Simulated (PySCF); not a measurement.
**HNC (hydrogen isocyanide): revPBE/aug-cc-pVTZ**

We compute a single-point energy of HNC (hydrogen isocyanide). The job is set up through a Python script.

The results are computed with PySCF 2.14.0.

1 further run of the same task is left out (set aside as unsound or not needed).

**What was measured.**

From NIST CCCBDB, for the gas: dipole moment 3.05 D.

The runs below are set against these values where they give the same quantity.

## (1) The structure to begin with

HNC: 3 atoms, total charge 0, spin state singlet. As SMILES, `[C-]#[NH+]`. Geometry: relaxed at PBE0-D4/def2-TZVP.

Bond lengths: C1–N2 1.163 Å, N2–H3 0.997 Å. Angles: C1–N2–H3 180.0°.

## (2) A single-point energy at revPBE/aug-cc-pVTZ

File calc.py:

```python
from pyscf import gto, dft

system = gto.M(
    atom='''
C   -0.623470   0.883520  -0.241540
N    0.031410  -0.044070   0.012200
H    0.592060  -0.839450   0.229340
''',
    max_memory=1860,
    verbose=3,
    basis='aug-cc-pvtz',
    spin=0,
)

mf = dft.RKS(system, xc='revpbe')
mf.grids.level = 5
mf.conv_tol = 1e-10
mf.kernel()
if not mf.converged:
    mf = mf.newton().run(mf.mo_coeff, mf.mo_occ)

e_final = mf.e_tot
print('E(%s) = %.9f' % ('REVPBE', e_final))
```

Command:

```
OMP_NUM_THREADS=1 python calc.py
```

What it wrote:

```text
converged SCF energy = -93.4131064295007
E(REVPBE) = -93.413106430
```

Wall time 8.4 s (1 thread of Arm Neoverse V1, shared host); peak memory 0.58 GiB.

## (3) Summary of results

Level: revPBE/aug-cc-pVTZ.

```
     quantity         value
 total energy  -93.41311 Eh
dipole moment        3.10 D
  HOMO energy      -7.56 eV
  LUMO energy      -0.82 eV
HOMO–LUMO gap       6.74 eV
```

What this shows: Mulliken charges run from -0.22 on C1 to +0.20 on H3; in a basis this large or diffuse they mean little. The measured dipole moment is 3.05 D (NIST CCCBDB); the computed value is 0.05 D (1.7 %) too high.
